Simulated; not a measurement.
# AlH₄+ (triplet): one geometry, many settings at distance Al1–H5 = 1.867 Å

Aim: run AlH₄+ (triplet) at one geometry under a spread of methods and options, and see what each costs and gives.

The runs use an electronic-structure code, Gaussian basis; the settings change from run to run.

21 further runs of the same task are left out: 12 for a known fault of the program, 8 that didn't finish, 1 set aside as unsound or not needed.

**1. The system**

The geometry derives from a PBE0/def2-TZVP stationary point (not a proven minimum). One bond is set to the value named and the two fragments are kept rigid.

5 atoms, charge 1, spin multiplicity 3.

Atoms are counted from 1 here; the program's logs count them from 0.

Bond lengths: Al1–H2 1.663 Å, Al1–H3 1.663 Å, Al1–H4 1.663 Å, Al1–H5 1.867 Å. Angles: H2–Al1–H3 135.7°, H2–Al1–H4 64.5°, H2–Al1–H5 135.7°, H3–Al1–H4 135.7°, H3–Al1–H5 64.5°, H4–Al1–H5 135.7°.

**2. MRCISD+Q(4,3)/def2-SVP**

The input, in.yaml:

```yaml
crystal:
  periodic: [false, false, false]
  atoms:
    - {symbol: Al, position_ang: [-0.002521, 0.005595, 0.002475]}
    - {symbol: H, position_ang: [0.618660, 1.416024, 0.628391]}
    - {symbol: H, position_ang: [-0.627474, -1.401821, 0.631409]}
    - {symbol: H, position_ang: [-0.632415, 1.409116, -0.630224]}
    - {symbol: H, position_ang: [0.708703, -1.573085, -0.695823]}
basis:
  gaussian: {orbitals: def2-SVP, point_charges: [{charge: -1.00, position_ang: [5.163, -0.969, -0.837]}]}
total_charge: 1
magnetization: {spin_polarized: false, initial_magnetization: 2}
correlation: {method: fic_mrcisd_q, electrons: outside_noble_gas, active_space: {window: {electrons: 4, orbitals: 3}}}
scf: {lower_state_search: light}
```

Launch:

```sh
dft run in.yaml --threads 1 --pin off --events-out ev --progress --plain --max-ram 2393MiB
```

Output, cut to the lines that bear on the results:

```text
Functional definition: HF
  name "HF"
  cite "Fock, Z. Phys. 61, 126 (1930) doi:10.1007/BF01340294"
  parent pbe
[...]
366 factors; integrals over basis functions are off by at most 1.2e-3 eV
[...]
mean field -6633.50944389 eV, -243.7769757088 hartree, gradient 2.8e-6 eV, S^2 2.000000; 0 other end points of the search recorded, 0 dependent functions left out
reference -6633.50944389 eV, -243.7769757088 hartree; 9, 7 occupied and 29, 31 virtual orbitals, 366 factors
state -6633.50944389 eV, -243.7769757088 hartree
contracted CI cycle   1: correlation 0.00000000 eV, 0.0000000000 hartree, residual 1.13e1 eV
contracted CI cycle   2: correlation -2.42552591 eV, -0.0891364332 hartree, residual 2.16e0 eV
contracted CI cycle   3: correlation -2.52795543 eV, -0.0929006484 hartree, residual 6.39e-1 eV
contracted CI cycle   4: correlation -2.53790758 eV, -0.0932663834 hartree, residual 2.29e-1 eV
contracted CI cycle   5: correlation -2.53918828 eV, -0.0933134483 hartree, residual 7.87e-2 eV
contracted CI cycle   6: correlation -2.53933621 eV, -0.0933188846 hartree, residual 2.93e-2 eV
contracted CI cycle   7: correlation -2.53935476 eV, -0.0933195660 hartree, residual 9.90e-3 eV
contracted CI cycle   8: correlation -2.53935695 eV, -0.0933196466 hartree, residual 3.38e-3 eV
contracted CI cycle   9: correlation -2.53935722 eV, -0.0933196565 hartree, residual 1.16e-3 eV
state -6633.50944389 eV, -243.7769757088 hartree; corrected -6636.23063178 eV, -243.8769775194 hartree
WARN: 1 active orbitals are nearly empty or full. The corrections depend on them more than the energy does, and are more stable in an active space without them
Total energy: -6636.23063178 eV, -243.8769775194 hartree
```

It took 0.45 s on 1 thread of Arm Neoverse V1, shared host.

From the report: 9 determinants; active occupations 2.00, 1.00, 1.00. The report marks this result as in doubt.

**3. CASSCF(4,5)/cc-pVDZ**

The input, in.yaml:

```yaml
crystal:
  periodic: [false, false, false]
  atoms:
    - {symbol: Al, position_ang: [-0.002521, 0.005595, 0.002475]}
    - {symbol: H, position_ang: [0.618660, 1.416024, 0.628391]}
    - {symbol: H, position_ang: [-0.627474, -1.401821, 0.631409]}
    - {symbol: H, position_ang: [-0.632415, 1.409116, -0.630224]}
    - {symbol: H, position_ang: [0.708703, -1.573085, -0.695823]}
basis:
  gaussian: {orbitals: cc-pVDZ}
total_charge: 1
magnetization: {spin_polarized: false, initial_magnetization: 2}
correlation: {active_space: {window: {electrons: 4, orbitals: 5}}}
output: {forces: true}
```

Launched as before.

Output, cut to the lines that bear on the results:

```text
Functional definition: HF
  name "HF"
  cite "Fock, Z. Phys. 61, 126 (1930) doi:10.1007/BF01340294"
  parent pbe
[...]
351 factors; integrals over basis functions are off by at most 2.3e-3 eV
[...]
mean field -6632.79892827 eV, -243.7508647415 hartree, gradient 8.3e-7 eV, S^2 2.000000; 0 other end points of the search recorded, 0 dependent functions left out
reference -6632.79892827 eV, -243.7508647415 hartree; 9, 7 occupied and 29, 31 virtual orbitals, 351 factors
state -6633.56838214 eV, -243.7791416497 hartree
[...]
Total energy: -6633.56838214 eV, -243.7791416497 hartree
Atom 0 at    -0.002521     0.005595     0.002475 Å, force    -0.684679    -1.485506     0.688730 eV/Å
Atom 1 at     0.618660     1.416024     0.628391 Å, force     0.335066     0.213209     0.092703 eV/Å
Atom 2 at    -0.627474    -1.401821     0.631409 Å, force     0.348740     0.784392    -0.350956 eV/Å
Atom 3 at    -0.632415     1.409116    -0.630224 Å, force    -0.091852     0.210852    -0.336788 eV/Å
Atom 4 at     0.708703    -1.573085    -0.695823 Å, force     0.092725     0.277054    -0.093690 eV/Å
Dipole moment:     0.156373     0.031232    -0.155608 e Å
```

Run time: 0.93 s. Hardware: 1 thread of Arm Neoverse V1, shared host.

From the report: 100 determinants; active occupations 1.96, 1.00, 1.00, 0.03, 0.01.

**4. NEVPT2(6,5)/cc-pVDZ**

Changes to in.yaml since step 3:

```diff
@@ -9,6 +9,5 @@
 basis:
-  gaussian: {orbitals: cc-pVDZ}
+  gaussian: {orbitals: cc-pVDZ, fitting: {mean_field: def2-universal-jkfit}}
 total_charge: 1
 magnetization: {spin_polarized: false, initial_magnetization: 2}
-correlation: {active_space: {window: {electrons: 4, orbitals: 5}}}
-output: {forces: true}
+correlation: {method: sc_nevpt2, electrons: valence, active_space: {window: {electrons: 6, orbitals: 5}}}
```

The command is unchanged.

Output, cut to the lines that bear on the results:

```text
Functional definition: HF
  name "HF"
  cite "Fock, Z. Phys. 61, 126 (1930) doi:10.1007/BF01340294"
  parent pbe
[...]
200 factors; integrals over basis functions are off by at most 4.6e-1 eV
[...]
mean field -6632.79970762 eV, -243.7508933818 hartree, gradient 2.4e-6 eV, S^2 2.000000; 0 other end points of the search recorded, 0 dependent functions left out
reference -6632.79970762 eV, -243.7508933818 hartree; 9, 7 occupied and 29, 31 virtual orbitals, 200 factors
state -6633.35194824 eV, -243.7711878502 hartree
state -6633.35194824 eV, -243.7711878502 hartree; corrected -6634.90576554 eV, -243.8282895828 hartree
state -6633.34068890 eV, -243.7707740771 hartree
state -6633.34068890 eV, -243.7707740771 hartree; corrected -6634.82946159 eV, -243.8254854646 hartree
state -6633.35194824 eV, -243.7711878502 hartree; corrected -6634.90576554 eV, -243.8282895828 hartree
Total energy: -6634.90576554 eV, -243.8282895828 hartree
```

It took 0.42 s on 1 thread of Arm Neoverse V1, shared host.

From the report: 48 determinants; active occupations 2.00, 1.97, 1.00, 1.00, 0.03.

**5. CASCI(2,4)/cc-pVDZ**

Changes to in.yaml since step 4:

```diff
@@ -9,5 +9,6 @@
 basis:
-  gaussian: {orbitals: cc-pVDZ, fitting: {mean_field: def2-universal-jkfit}}
+  gaussian: {orbitals: cc-pVDZ}
 total_charge: 1
 magnetization: {spin_polarized: false, initial_magnetization: 2}
-correlation: {method: sc_nevpt2, electrons: valence, active_space: {window: {electrons: 6, orbitals: 5}}}
+correlation: {active_space: {window: {electrons: 2, orbitals: 4}, fixed_orbitals: true}}
+output: {forces: true}
```

Same command.

Output, cut to the lines that bear on the results:

```text
Functional definition: HF
  name "HF"
  cite "Fock, Z. Phys. 61, 126 (1930) doi:10.1007/BF01340294"
  parent pbe
[...]
351 factors; integrals over basis functions are off by at most 2.3e-3 eV
[...]
mean field -6632.79892827 eV, -243.7508647415 hartree, gradient 8.3e-7 eV, S^2 2.000000; 0 other end points of the search recorded, 0 dependent functions left out
reference -6632.79892827 eV, -243.7508647415 hartree; 9, 7 occupied and 29, 31 virtual orbitals, 351 factors
state -6632.79954154 eV, -243.7508872788 hartree
[...]
Total energy: -6632.79954154 eV, -243.7508872788 hartree
Atom 0 at    -0.002521     0.005595     0.002475 Å, force    -0.670187    -1.238890     0.672972 eV/Å
Atom 1 at     0.618660     1.416024     0.628391 Å, force     0.072037     0.069201    -0.182930 eV/Å
Atom 2 at    -0.627474    -1.401821     0.631409 Å, force     0.348983     0.762256    -0.351076 eV/Å
Atom 3 at    -0.632415     1.409116    -0.630224 Å, force     0.182978     0.069813    -0.071320 eV/Å
Atom 4 at     0.708703    -1.573085    -0.695823 Å, force     0.066189     0.337621    -0.067645 eV/Å
Dipole moment:     0.157061     0.017965    -0.156219 e Å
```

It took 0.3 s on 1 thread of Arm Neoverse V1, shared host.

From the report: 8 determinants; active occupations 1.00, 1.00, 0.00, 0.00.

**6. CASCI(2,7)/cc-pVDZ**

Changes to in.yaml since step 5:

```diff
@@ -12,3 +12,3 @@
 magnetization: {spin_polarized: false, initial_magnetization: 2}
-correlation: {active_space: {window: {electrons: 2, orbitals: 4}, fixed_orbitals: true}}
+correlation: {active_space: {window: {electrons: 2, orbitals: 7}, fixed_orbitals: true}}
 output: {forces: true}
```

Same command.

Output, cut to the lines that bear on the results:

```text
Functional definition: HF
  name "HF"
  cite "Fock, Z. Phys. 61, 126 (1930) doi:10.1007/BF01340294"
  parent pbe
[...]
351 factors; integrals over basis functions are off by at most 2.3e-3 eV
[...]
mean field -6632.79892827 eV, -243.7508647415 hartree, gradient 8.3e-7 eV, S^2 2.000000; 0 other end points of the search recorded, 0 dependent functions left out
reference -6632.79892827 eV, -243.7508647415 hartree; 9, 7 occupied and 29, 31 virtual orbitals, 351 factors
state -6632.80000765 eV, -243.7509044080 hartree
[...]
Total energy: -6632.80000765 eV, -243.7509044080 hartree
Atom 0 at    -0.002521     0.005595     0.002475 Å, force    -0.668683    -1.239560     0.671481 eV/Å
Atom 1 at     0.618660     1.416024     0.628391 Å, force     0.071396     0.070020    -0.183056 eV/Å
Atom 2 at    -0.627474    -1.401821     0.631409 Å, force     0.349381     0.761075    -0.351465 eV/Å
Atom 3 at    -0.632415     1.409116    -0.630224 Å, force     0.183096     0.070637    -0.070683 eV/Å
Atom 4 at     0.708703    -1.573085    -0.695823 Å, force     0.064811     0.337829    -0.066277 eV/Å
Dipole moment:     0.156859     0.018060    -0.156018 e Å
```

Run time: 0.3 s. Hardware: 1 thread of Arm Neoverse V1, shared host.

From the report: 20 determinants; active occupations 1.00, 1.00, 0.00, 0.00, 0.00, 0.00, 0.00.

**7. NEVPT4(SD)(4,3)/STO-3G**

Changes to in.yaml since step 6:

```diff
@@ -9,6 +9,5 @@
 basis:
-  gaussian: {orbitals: cc-pVDZ}
+  gaussian: {orbitals: STO-3G}
 total_charge: 1
 magnetization: {spin_polarized: false, initial_magnetization: 2}
-correlation: {active_space: {window: {electrons: 2, orbitals: 7}, fixed_orbitals: true}}
-output: {forces: true}
+correlation: {method: fic_nevpt4_sd, electrons: outside_noble_gas, active_space: {window: {electrons: 4, orbitals: 3}}}
```

Same command.

Output:

```text
Functional definition: HF
  name "HF"
  cite "Fock, Z. Phys. 61, 126 (1930) doi:10.1007/BF01340294"
  parent pbe
  exchange = exact_x
  correlation = 0
143 factors; integrals over basis functions are off by at most 1.2e-5 eV
mean field evaluation 1: about -6553.6557 eV, gradient 8.2e0 eV
mean field evaluation 2: about -6553.6708 eV, gradient 8.2e0 eV
mean field evaluation 4: about -6554.0797 eV, gradient 9.9e-1 eV
mean field evaluation 8: about -6554.1420 eV, gradient 1.3e-3 eV
mean field evaluation 16: about -6554.0760 eV, gradient 7.8e-1 eV
mean field -6554.14075455 eV, -240.8602301735 hartree, gradient 2.7e-6 eV, S^2 2.000000; 2 other end points of the search recorded, 0 dependent functions left out
reference -6554.14075455 eV, -240.8602301735 hartree; 9, 7 occupied and 4, 6 virtual orbitals, 143 factors
state -6554.14075455 eV, -240.8602301735 hartree
state -6554.14075455 eV, -240.8602301735 hartree; corrected -6556.01197431 eV, -240.9289962312 hartree
WARN: 1 active orbitals are nearly empty or full. The corrections depend on them more than the energy does, and are more stable in an active space without them
Total energy: -6556.01197431 eV, -240.9289962312 hartree
```

It took 0.27 s on 1 thread of Arm Neoverse V1, shared host.

From the report: 4 determinants; active occupations 2.00, 1.00, 1.00. The report marks this result as in doubt.

**8. BCCD/def2-mTZVP**

Changes to in.yaml since step 7:

```diff
@@ -9,5 +9,7 @@
 basis:
-  gaussian: {orbitals: STO-3G}
+  gaussian: {orbitals: def2-mTZVP}
 total_charge: 1
-magnetization: {spin_polarized: false, initial_magnetization: 2}
-correlation: {method: fic_nevpt4_sd, electrons: outside_noble_gas, active_space: {window: {electrons: 4, orbitals: 3}}}
+magnetization: {spin_polarized: true, initial_magnetization: 2}
+hamiltonian: {xc: {name: PBE0}}
+correlation: {method: bccd, electrons: all}
+output: {forces: true}
```

Launched as before.

Output, cut to the lines that bear on the results:

```text
Functional definition: PBE0
  name "PBE0"
  cite "Adamo & Barone, J. Chem. Phys. 110, 6158 (1999) doi:10.1063/1.478522"
  cite "Perdew, Burke & Ernzerhof, Phys. Rev. Lett. 77, 3865 (1996) doi:10.1103/PhysRevLett.77.3865"
  parent pbe
[...]
340 factors; integrals over basis functions are off by at most 5.1e-4 eV
[...]
mean field -6644.98973558 eV, -244.1988686467 hartree, gradient 4.0e-6 eV, S^2 2.012512; 0 other end points of the search recorded, 0 dependent functions left out
reference -6632.66267697 eV, -243.7458575984 hartree; 9, 7 occupied and 25, 27 virtual orbitals, 340 factors
second order -3.37329386 eV of doubles, -0.17321125 eV of singles
cycle   1  -3.85326273 eV  change   -3.1e-1 eV  update   5.8e-2
[...]
cycle  13  -4.10733884 eV  change    2.6e-6 eV  update   1.5e-6
[...]
Total energy: -6636.77001581 eV, -243.8967995168 hartree
Atom 0 at    -0.002521     0.005595     0.002475 Å, force    -0.085258    -1.127528     0.090936 eV/Å
Atom 1 at     0.618660     1.416024     0.628391 Å, force     0.277964     0.042321     0.149394 eV/Å
Atom 2 at    -0.627474    -1.401821     0.631409 Å, force     0.003118     0.365907    -0.005108 eV/Å
Atom 3 at    -0.632415     1.409116    -0.630224 Å, force    -0.147947     0.039969    -0.279084 eV/Å
Atom 4 at     0.708703    -1.573085    -0.695823 Å, force    -0.047877     0.679332     0.043861 eV/Å
Dipole moment:     0.067961     0.018174    -0.067654 e Å
```

Run time: 4 s. Hardware: 1 thread of Arm Neoverse V1, shared host.

From the report: ⟨S²⟩ of the determinant 2.013 (pure triplet: 2.00); correlation -4.1073 eV; largest double amplitude 0.06.

**9. CCSD(T) on ROHF/cc-pVDZ**

Changes to in.yaml since step 8:

```diff
@@ -9,7 +9,6 @@
 basis:
-  gaussian: {orbitals: def2-mTZVP}
+  gaussian: {orbitals: cc-pVDZ}
 total_charge: 1
-magnetization: {spin_polarized: true, initial_magnetization: 2}
-hamiltonian: {xc: {name: PBE0}}
-correlation: {method: bccd, electrons: all}
-output: {forces: true}
+magnetization: {spin_polarized: false, initial_magnetization: 2}
+correlation: {method: ccsd_t, electrons: all}
+accuracy: high
```

Launched as before.

Output, cut to the lines that bear on the results:

```text
Functional definition: HF
  name "HF"
  cite "Fock, Z. Phys. 61, 126 (1930) doi:10.1007/BF01340294"
  parent pbe
[...]
813 factors; integrals over basis functions are off by at most 3.1e-9 eV
[...]
mean field -6632.79898486 eV, -243.7508668211 hartree, gradient 8.5e-9 eV, S^2 2.000000; 0 other end points of the search recorded, 0 dependent functions left out
[...]
reference -6632.79898486 eV, -243.7508668211 hartree; 9, 7 occupied and 29, 31 virtual orbitals, 813 factors
second order -2.03857657 eV of doubles, -0.18035701 eV of singles
cycle   1  -2.67177273 eV  change   -4.5e-1 eV  update   6.2e-2
[...]
cycle  22  -2.93096669 eV  change  -7.5e-10 eV  update   1.1e-9
perturbative correction -0.05657006 eV, -0.0020789115 hartree
Total energy: -6635.78652162 eV, -243.8606567719 hartree
```

It took 2.9 s on 1 thread of Arm Neoverse V1, shared host.

From the report: correlation -2.9875 eV; T1 0.026; largest double amplitude 0.05.

**10. CCSD(T) on ROHF/cc-pVDZ**

Changes to in.yaml since step 9:

```diff
@@ -12,3 +12,2 @@
 magnetization: {spin_polarized: false, initial_magnetization: 2}
-correlation: {method: ccsd_t, electrons: all}
-accuracy: high
+correlation: {method: ccsd_t, electrons: all, diis_vectors: 12}
```

Same command.

Output, cut to the lines that bear on the results:

```text
Functional definition: HF
  name "HF"
  cite "Fock, Z. Phys. 61, 126 (1930) doi:10.1007/BF01340294"
  parent pbe
[...]
351 factors; integrals over basis functions are off by at most 2.3e-3 eV
[...]
mean field -6632.79892827 eV, -243.7508647415 hartree, gradient 8.3e-7 eV, S^2 2.000000; 0 other end points of the search recorded, 0 dependent functions left out
[...]
reference -6632.79892827 eV, -243.7508647415 hartree; 9, 7 occupied and 29, 31 virtual orbitals, 351 factors
second order -2.03854614 eV of doubles, -0.18035651 eV of singles
cycle   1  -2.67177302 eV  change   -4.5e-1 eV  update   6.2e-2
[...]
cycle  11  -2.93097344 eV  change    7.5e-6 eV  update   7.1e-6
perturbative correction -0.05657066 eV, -0.0020789335 hartree
Total energy: -6635.78647238 eV, -243.8606549623 hartree
```

Wall time 1.1 s (1 thread of Arm Neoverse V1, shared host).

From the report: correlation -2.9875 eV; T1 0.026; largest double amplitude 0.05.

**11. The runs in one table**

Where basis and cores are those of an earlier FCI/cc-pVDZ run (-6635.6578 eV), and the state is the same kind, the miss against it is given. † marks a result that the program doubts.

```
                                           level         correlated  functions  energy (eV)  from FCI (meV)    time
MRCISD+Q(4,3)/def2-SVP (beside a point charge) †  outside noble gas         38   -6636.2306                  0.45 s
                             CASSCF(4,5)/cc-pVDZ                            38   -6633.5684          2089.4  0.93 s
                             NEVPT2(6,5)/cc-pVDZ            valence         38   -6634.9058                  0.42 s
                              CASCI(2,4)/cc-pVDZ                            38   -6632.7995          2858.2   0.3 s
                              CASCI(2,7)/cc-pVDZ                            38   -6632.8000          2857.8   0.3 s
                        NEVPT4(SD)(4,3)/STO-3G †  outside noble gas         13   -6556.0120                  0.27 s
              BCCD/def2-mTZVP (on PBE0 orbitals)                all         34   -6636.7700                     4 s
                         CCSD(T) on ROHF/cc-pVDZ                all         38   -6635.7865                   2.9 s
                         CCSD(T) on ROHF/cc-pVDZ                all         38   -6635.7865                   1.1 s
```

**12. What came out**

```
quantity                                    value
    runs                                        9
quickest         NEVPT4(SD)(4,3)/STO-3G †, 0.27 s
 slowest  BCCD/def2-mTZVP (on PBE0 orbitals), 4 s
```

**Reading.** Total energies in different bases, with other cores or another treatment of relativity can't be set against each other. BCCD/def2-mTZVP (on PBE0 orbitals) took 15 times as long as NEVPT4(SD)(4,3)/STO-3G †; the jobs differ in more than the method. Hartree-Fock, CASSCF and CASCI lack dynamic correlation by design.
